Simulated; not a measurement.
# CH4 (singlet): correlated methods under varied settings at scale of all distances = 1.000

Aim: run CH4 (singlet) at one geometry under a spread of methods and options, and see what each costs and gives.

The runs use an electronic-structure code, Gaussian basis; the settings change from run to run.

16 further runs of the same task are left out: 2 for a known fault of the program, 12 that didn't finish, 2 set aside as unsound or not needed. Runs told in other sessions of the task aren't counted.

## (1) What is computed

The geometry derives from a PBE0/def2-TZVP stationary point (not a proven minimum). All distances are scaled together.

5 atoms, charge 0, spin multiplicity 1.

Atoms are counted from 1 here; the program's logs count them from 0.

Bond lengths: C1–H2 1.090 Å, C1–H3 1.090 Å, C1–H4 1.090 Å, C1–H5 1.090 Å. Angles: H2–C1–H3 109.5°, H2–C1–H4 109.5°, H2–C1–H5 109.5°, H3–C1–H4 109.5°, H3–C1–H5 109.5°, H4–C1–H5 109.5°.

Coordinates:

| atom | x (Å) | y (Å) | z (Å) |
| --- | --- | --- | --- |
| C1 | 0.00000 | 0.00000 | 0.00000 |
| H2 | 0.62804 | 0.63001 | 0.62922 |
| H3 | -0.63158 | -0.62673 | 0.62895 |
| H4 | -0.62659 | 0.62816 | -0.63250 |
| H5 | 0.63014 | -0.63144 | -0.62567 |

## (2) CCSD on UHF/def2-mTZVP

The input, in.yaml:

```yaml
crystal:
  periodic: [false, false, false]
  atoms:
    - {symbol: C, position_ang: [0.000000, 0.000000, 0.000000]}
    - {symbol: H, position_ang: [0.628037, 0.630011, 0.629222]}
    - {symbol: H, position_ang: [-0.631581, -0.626732, 0.628949]}
    - {symbol: H, position_ang: [-0.626594, 0.628165, -0.632497]}
    - {symbol: H, position_ang: [0.630138, -0.631444, -0.625675]}
basis:
  gaussian: {orbitals: def2-mTZVP}
magnetization: {spin_polarized: true, initial_magnetization: 0}
correlation: {method: ccsd, electrons: valence}
```

Launch:

```console
$ dft run in.yaml --threads 1 --pin off --events-out ev --progress --plain --max-ram 2393MiB
```

Standard output:

```text
Functional definition: HF
  name "HF"
  cite "Fock, Z. Phys. 61, 126 (1930) doi:10.1007/BF01340294"
  parent pbe
  exchange = exact_x
  correlation = 0
321 factors; integrals over basis functions are off by at most 9.8e-4 eV
mean field evaluation 1: about -1092.8666 eV, gradient 1.6e1 eV
mean field evaluation 2: about -1092.8676 eV, gradient 1.6e1 eV
mean field evaluation 4: about -1094.0377 eV, gradient 1.0e0 eV
mean field evaluation 8: about -1094.0478 eV, gradient 1.4e-4 eV
mean field evaluation 16: about -1094.0478 eV, gradient 1.4e-6 eV
mean field -1094.04781008 eV, -40.2055154482 hartree, gradient 1.4e-6 eV, S^2 0.000000; 0 other end points of the search recorded, 0 dependent functions left out
1 core orbitals not correlated: weight in the atoms' cores, before any rotation towards them, 1.000 or more for the frozen orbitals, at most 0.000 for the correlated occupied ones
reference -1094.04781008 eV, -40.2055154482 hartree; 4, 4 occupied and 26, 26 virtual orbitals, 321 factors
second order -3.88902814 eV of doubles, -0.00000000 eV of singles
cycle   1  -4.26461906 eV  change   -3.8e-1 eV  update   4.7e-2
cycle   2  -4.42492408 eV  change   -1.6e-1 eV  update   1.4e-2
cycle   3  -4.44457681 eV  change   -2.0e-2 eV  update   3.6e-3
cycle   4  -4.44515699 eV  change   -5.8e-4 eV  update   8.6e-4
cycle   5  -4.44522247 eV  change   -6.5e-5 eV  update   1.9e-4
cycle   6  -4.44524640 eV  change   -2.4e-5 eV  update   3.1e-5
cycle   7  -4.44525407 eV  change   -7.7e-6 eV  update   6.8e-6
Total energy: -1098.49306415 eV, -40.3688755223 hartree
```

Wall time 0.27 s (1 thread of Arm Neoverse V2, shared host).

From the report: ⟨S²⟩ of the determinant 0.000 (pure singlet: 0.00); correlation -4.4453 eV; T1 0.009; largest double amplitude 0.04.

## (3) MRCISD+Q(6,6)/6-31G

in.yaml, as its differences from that of step 2:

```diff
@@ -9,4 +9,4 @@
 basis:
-  gaussian: {orbitals: def2-mTZVP}
-magnetization: {spin_polarized: true, initial_magnetization: 0}
-correlation: {method: ccsd, electrons: valence}
+  gaussian: {orbitals: 6-31G, point_charges: [{charge: 1.00, position_ang: [4.276, -0.250, 0.671]}]}
+correlation: {method: fic_mrcisd_q, electrons: all, active_space: {window: {electrons: 6, orbitals: 6}}}
+scf: {lower_state_search: off}
```

Launched as before.

Standard output:

```text
Functional definition: HF
  name "HF"
  cite "Fock, Z. Phys. 61, 126 (1930) doi:10.1007/BF01340294"
  parent pbe
  exchange = exact_x
  correlation = 0
these checks for a lower state are left out or cut short: stability, starts, cluster_reference, orbital_swaps, neighbouring_geometries, increment
255 factors; integrals over basis functions are off by at most 2.0e-4 eV
mean field evaluation 1: about -1092.7585 eV, gradient 1.6e1 eV
mean field evaluation 2: about -1092.7530 eV, gradient 1.6e1 eV
mean field evaluation 4: about -1093.3984 eV, gradient 1.1e0 eV
mean field evaluation 8: about -1093.4019 eV, gradient 2.8e-6 eV
mean field -1093.40193751 eV, -40.1817800691 hartree, gradient 4.2e-6 eV, S^2 0.000000; 0 other end points of the search recorded, 0 dependent functions left out
reference -1093.40193751 eV, -40.1817800691 hartree; 5, 5 occupied and 12, 12 virtual orbitals, 255 factors
state -1094.92769476 eV, -40.2378506138 hartree
contracted CI cycle   1: correlation 0.00000000 eV, 0.0000000000 hartree, residual 1.11e1 eV
contracted CI cycle   2: correlation -1.63005796 eV, -0.0599035252 hartree, residual 2.35e0 eV
contracted CI cycle   3: correlation -1.70793044 eV, -0.0627652860 hartree, residual 5.18e-1 eV
contracted CI cycle   4: correlation -1.71190672 eV, -0.0629114114 hartree, residual 1.36e-1 eV
contracted CI cycle   5: correlation -1.71214956 eV, -0.0629203358 hartree, residual 3.53e-2 eV
contracted CI cycle   6: correlation -1.71216665 eV, -0.0629209638 hartree, residual 1.03e-2 eV
contracted CI cycle   7: correlation -1.71216801 eV, -0.0629210139 hartree, residual 3.10e-3 eV
contracted CI cycle   8: correlation -1.71216816 eV, -0.0629210192 hartree, residual 1.14e-3 eV
state -1094.92769476 eV, -40.2378506138 hartree; corrected -1096.68898149 eV, -40.3025767073 hartree
Total energy: -1096.68898149 eV, -40.3025767073 hartree
Checks for a lower state left out: stability, starts, cluster_reference, orbital_swaps, neighbouring_geometries, increment
```

Wall time 0.42 s (1 thread of Arm Neoverse V2, shared host).

From the report: 400 determinants; active occupations 1.98, 1.98, 1.98, 0.02, 0.02, 0.02.

## (4) CCSD/STO-3G

in.yaml, as its differences from that of step 3:

```diff
@@ -9,4 +9,5 @@
 basis:
-  gaussian: {orbitals: 6-31G, point_charges: [{charge: 1.00, position_ang: [4.276, -0.250, 0.671]}]}
-correlation: {method: fic_mrcisd_q, electrons: all, active_space: {window: {electrons: 6, orbitals: 6}}}
-scf: {lower_state_search: off}
+  gaussian: {orbitals: STO-3G}
+magnetization: {spin_polarized: false}
+hamiltonian: {xc: {name: PBE0}}
+correlation: {method: ccsd, electrons: outside_noble_gas}
```

Launched as before.

Standard output:

```text
Functional definition: PBE0
  name "PBE0"
  cite "Adamo & Barone, J. Chem. Phys. 110, 6158 (1999) doi:10.1063/1.478522"
  cite "Perdew, Burke & Ernzerhof, Phys. Rev. Lett. 77, 3865 (1996) doi:10.1103/PhysRevLett.77.3865"
  parent pbe
  parameter a = 0.25
  parameter kappa = 0.804
  parameter beta = 0.06672455060314922
  exchange = (1 - a)*pbe_x(kappa = kappa, mu = beta*pi^2/3) + a*exact_x
  correlation = pbe_c(beta = beta)
116 factors; integrals over basis functions are off by at most 5.5e-6 eV
mean field evaluation 1: about -1088.0423 eV, gradient 2.2e0 eV
mean field evaluation 2: about -1088.0130 eV, gradient 2.1e0 eV
mean field evaluation 4: about -1088.0281 eV, gradient 3.4e-1 eV
mean field evaluation 8: about -1088.0284 eV, gradient 1.5e-5 eV
mean field -1088.02841224 eV, -39.9843066575 hartree, gradient 5.9e-8 eV, S^2 0.000000; 0 other end points of the search recorded, 0 dependent functions left out
1 core orbitals not correlated: weight in the atoms' cores, before any rotation towards them, 1.000 or more for the frozen orbitals, at most 0.000 for the correlated occupied ones
reference -1080.99080213 eV, -39.7256792565 hartree; 4, 4 occupied and 4, 4 virtual orbitals, 116 factors
second order -1.52596401 eV of doubles, -0.02233752 eV of singles
cycle   1  -1.94913436 eV  change   -4.0e-1 eV  update   4.3e-2
cycle   2  -2.14995297 eV  change   -2.0e-1 eV  update   1.6e-2
cycle   3  -2.15750713 eV  change   -7.6e-3 eV  update   2.3e-3
cycle   4  -2.15841137 eV  change   -9.0e-4 eV  update   5.1e-4
cycle   5  -2.15831617 eV  change    9.5e-5 eV  update   3.4e-5
cycle   6  -2.15833823 eV  change   -2.2e-5 eV  update   4.4e-6
cycle   7  -2.15833444 eV  change    3.8e-6 eV  update   5.7e-7
Total energy: -1083.14913657 eV, -39.8049965842 hartree
```

It took 0.27 s on 1 thread of Arm Neoverse V2, shared host.

From the report: correlation -2.1583 eV; T1 0.006; largest double amplitude 0.07. The orbitals are Kohn-Sham ones, so correlation energy and T1 don't compare with those on Hartree-Fock orbitals.

## (5) CASCI(6,4)/def2-mTZVP

in.yaml, as its differences from that of step 4:

```diff
@@ -9,5 +9,5 @@
 basis:
-  gaussian: {orbitals: STO-3G}
-magnetization: {spin_polarized: false}
-hamiltonian: {xc: {name: PBE0}}
-correlation: {method: ccsd, electrons: outside_noble_gas}
+  gaussian: {orbitals: def2-mTZVP, point_charges: [{charge: 1.00, position_ang: [4.930, -0.086, -0.502]}]}
+correlation: {active_space: {window: {electrons: 6, orbitals: 4}, fixed_orbitals: true}}
+scf: {lower_state_search: off}
+output: {forces: true}
```

Launched as before.

Standard output:

```text
Functional definition: HF
  name "HF"
  cite "Fock, Z. Phys. 61, 126 (1930) doi:10.1007/BF01340294"
  parent pbe
  exchange = exact_x
  correlation = 0
these checks for a lower state are left out or cut short: starts, cluster_reference, orbital_swaps, neighbouring_geometries, increment
321 factors; integrals over basis functions are off by at most 9.8e-4 eV
mean field evaluation 1: about -1092.8916 eV, gradient 2.2e1 eV
mean field evaluation 2: about -1092.8926 eV, gradient 2.2e1 eV
mean field evaluation 4: about -1094.0621 eV, gradient 1.4e0 eV
mean field evaluation 8: about -1094.0722 eV, gradient 1.7e-4 eV
mean field -1094.07217231 eV, -40.2064107437 hartree, gradient 2.0e-6 eV, S^2 0.000000; 0 other end points of the search recorded, 0 dependent functions left out
reference -1094.07217231 eV, -40.2064107437 hartree; 5, 5 occupied and 26, 26 virtual orbitals, 321 factors
state -1094.07803230 eV, -40.2066260941 hartree
the calculation of the forces begins
Total energy: -1094.07803230 eV, -40.2066260941 hartree
Atom 0 at     0.000000     0.000000     0.000000 Å, force    -0.046401     0.032056     0.017078 eV/Å
Atom 1 at     0.628037     0.630011     0.629222 Å, force    -0.185169    -0.090599    -0.082527 eV/Å
Atom 2 at    -0.631581    -0.626732     0.628949 Å, force     0.217333     0.190546    -0.198100 eV/Å
Atom 3 at    -0.626594     0.628165    -0.632497 Å, force     0.205298    -0.194884     0.190605 eV/Å
Atom 4 at     0.630138    -0.631444    -0.625675 Å, force    -0.171047     0.062572     0.071182 eV/Å
Dipole moment:    -0.077845     0.004289     0.009853 e Å
Checks for a lower state left out: starts, cluster_reference, orbital_swaps, neighbouring_geometries, increment
```

Wall time 0.15 s (1 thread of Arm Neoverse V2, shared host).

From the report: 16 determinants; active occupations 2.00, 2.00, 2.00, 0.00.

## (6) NEVPT4(SD)(2,5)/6-31G

The input, in.yaml:

```yaml
crystal:
  periodic: [false, false, false]
  atoms:
    - {symbol: C, position_ang: [0.000000, 0.000000, 0.000000]}
    - {symbol: H, position_ang: [0.628037, 0.630011, 0.629222]}
    - {symbol: H, position_ang: [-0.631581, -0.626732, 0.628949]}
    - {symbol: H, position_ang: [-0.626594, 0.628165, -0.632497]}
    - {symbol: H, position_ang: [0.630138, -0.631444, -0.625675]}
basis:
  gaussian: {orbitals: 6-31G}
correlation: {method: fic_nevpt4_sd, electrons: all, active_space: {window: {electrons: 2, orbitals: 5}}}
accuracy: high
```

Launched as before.

Standard output:

```text
Functional definition: HF
  name "HF"
  cite "Fock, Z. Phys. 61, 126 (1930) doi:10.1007/BF01340294"
  parent pbe
  exchange = exact_x
  correlation = 0
415 factors; integrals over basis functions are off by at most 2.3e-9 eV
mean field evaluation 1: about -1092.7205 eV, gradient 1.6e1 eV
mean field evaluation 2: about -1092.7151 eV, gradient 1.6e1 eV
mean field evaluation 4: about -1093.3609 eV, gradient 1.1e0 eV
mean field evaluation 8: about -1093.3644 eV, gradient 9.3e-8 eV
mean field -1093.36440288 eV, -40.1804006968 hartree, gradient 9.2e-9 eV, S^2 0.000000; 0 other end points of the search recorded, 0 dependent functions left out
reference -1093.36440288 eV, -40.1804006968 hartree; 5, 5 occupied and 12, 12 virtual orbitals, 415 factors
state -1093.90112938 eV, -40.2001250321 hartree
state -1093.90112938 eV, -40.2001250321 hartree; corrected -1096.57878206 eV, -40.2985269529 hartree
Total energy: -1096.57878206 eV, -40.2985269529 hartree
```

Wall time 0.66 s (1 thread of Arm Neoverse V2, shared host).

From the report: 17 determinants; active occupations 1.98, 0.02, 0.00, 0.00, 0.00.

## (7) CISDT/6-31G

in.yaml, as its differences from that of step 6:

```diff
@@ -10,3 +10,2 @@
   gaussian: {orbitals: 6-31G}
-correlation: {method: fic_nevpt4_sd, electrons: all, active_space: {window: {electrons: 2, orbitals: 5}}}
-accuracy: high
+correlation: {active_space: {ras: {orbitals: [4, 0, 12], electrons: 8, max_holes: 3, max_particles: 3}, fixed_orbitals: true}}
```

The command is unchanged.

Standard output:

```text
Functional definition: HF
  name "HF"
  cite "Fock, Z. Phys. 61, 126 (1930) doi:10.1007/BF01340294"
  parent pbe
  exchange = exact_x
  correlation = 0
255 factors; integrals over basis functions are off by at most 2.2e-4 eV
mean field evaluation 1: about -1092.7205 eV, gradient 1.6e1 eV
mean field evaluation 2: about -1092.7151 eV, gradient 1.6e1 eV
mean field evaluation 4: about -1093.3609 eV, gradient 1.1e0 eV
mean field evaluation 8: about -1093.3644 eV, gradient 2.8e-6 eV
mean field -1093.36436618 eV, -40.1803993483 hartree, gradient 4.1e-6 eV, S^2 0.000000; 0 other end points of the search recorded, 0 dependent functions left out
reference -1093.36436618 eV, -40.1803993483 hartree; 5, 5 occupied and 12, 12 virtual orbitals, 255 factors
state -1096.49062174 eV, -40.2952871209 hartree
Total energy: -1096.49062174 eV, -40.2952871209 hartree
```

Run time: 0.6 s. Hardware: 1 thread of Arm Neoverse V2, shared host.

From the report: 10,829 determinants.

## (8) All runs side by side

Where basis and cores are those of an earlier FCI/6-31G run (-1096.6205 eV), and the records show the same count of frozen orbitals and kind of state, the miss against it is given; a blank cell means that this couldn't be shown.

| level | correlated | functions | energy (eV) | from FCI (meV) | time |
| --- | --- | --- | --- | --- | --- |
| CCSD on UHF/def2-mTZVP | valence | 31 | -1098.4931 |  | 0.27 s |
| MRCISD+Q(6,6)/6-31G (beside a point charge) | all | 17 | -1096.6890 |  | 0.42 s |
| CCSD/STO-3G (on PBE0 orbitals) | outside noble gas | 9 | -1083.1491 |  | 0.27 s |
| CASCI(6,4)/def2-mTZVP (beside a point charge) |  | 31 | -1094.0780 |  | 0.15 s |
| NEVPT4(SD)(2,5)/6-31G | all | 17 | -1096.5788 |  | 0.66 s |
| CISDT/6-31G | outside noble gas | 17 | -1096.4906 | 129.9 | 0.6 s |

## (9) Summary of results

```
quantity                                                  value
    runs                                                      6
quickest  CASCI(6,4)/def2-mTZVP (beside a point charge), 0.15 s
 slowest                          NEVPT4(SD)(2,5)/6-31G, 0.66 s
```

**Reading.** Total energies in different bases, with other cores or another treatment of relativity can't be set against each other. NEVPT4(SD)(2,5)/6-31G took 4 times as long as CASCI(6,4)/def2-mTZVP (beside a point charge); the jobs differ in more than the method.
